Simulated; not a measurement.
Chalcopyrite CdGeAs₂ was calculated with r²SCAN-D4 (plane waves, PAW).

Run with plane-wave cutoff 560 eV, 8×8×8 k mesh, Fermi–Dirac smearing 0.01 eV, scalar-relativistic PAW data made under PBE.

Response to compression and expansion:

Shape and atoms are relaxed at each volume. Gaps are separations between the highest filled and lowest empty band by band count, without a sign. The steady fall of the gap on expansion implies that it closes between the last two volumes, so the value at the largest volume is the separation of inverted bands, not an ordinary gap that levels off.

| V (Å³/atom) | P (GPa) | direct gap at Γ (eV) | c (Å) | a (Å) |
|---|---|---|---|---|
| 23.969 | 2.85 | 0.402 | 11.068 | 5.886 |
| 24.469 | 1.35 | 0.282 | 11.159 | 5.923 |
| 24.968 | 0.00 | 0.167 | 11.243 | 5.961 |
| 25.467 | -1.20 | 0.059 | 11.334 | 5.996 |
| 25.967 | -2.25 | 0.045 | 11.416 | 6.033 |

Measured, for comparison: band gap 0.57 eV (temperature not stated, not corrected to a static lattice, direct; as tabulated in Rashkeev et al. (1999), arXiv:cond-mat/9809378).

Spin–orbit coupling is not included.
